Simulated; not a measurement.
BeTe (zinc blende): measured values beside static-lattice DFT from the program (plane waves, PAW), each functional on its own relaxed cell.

Basis and source of the measured values:
- a, V: temperature not stated; as given in Fabio Bernardini, Maria Peressi, Vincenzo Fiorentini, Physical review. B, Condensed matter (2000), arXiv:cond-mat/0007180
- B₀: room temperature; as given in arXiv:2303.01780
- gap: temperature not stated; as given in arXiv:1807.05623

```tsv
quantity	measured	LDA	PBE	r²SCAN
a (Å)	5.626	5.554	5.664	[?]
V (Å³/atom)	22.26	21.42	22.71	[?]
B₀ (GPa)	67.0	63.7	56.4	[?]
gap (eV)	2.80	1.79	2.03	[?]
```

Problem. Some entries are withheld; supply them.

Solution. 
- a (Å), r²SCAN: 5.657
- V (Å³/atom), r²SCAN: 22.63
- B₀ (GPa), r²SCAN: 59.2
- gap (eV), r²SCAN: 2.38

Where the basis is not the static lattice, differences also hold thermal and zero-point effects, which the calculations leave out.

All cells were relaxed under the symmetry of their starts (and spin orders); stability against distortions was not tested throughout. Spin–orbit coupling is left out wherever it is not named.

Potentials: the earlier of the program's two PAW sets. The files were generated under PBE; for other functionals the program regenerates the frozen cores, and for LDA and PBEsol the local potential too.

The program is a plane-wave DFT code.
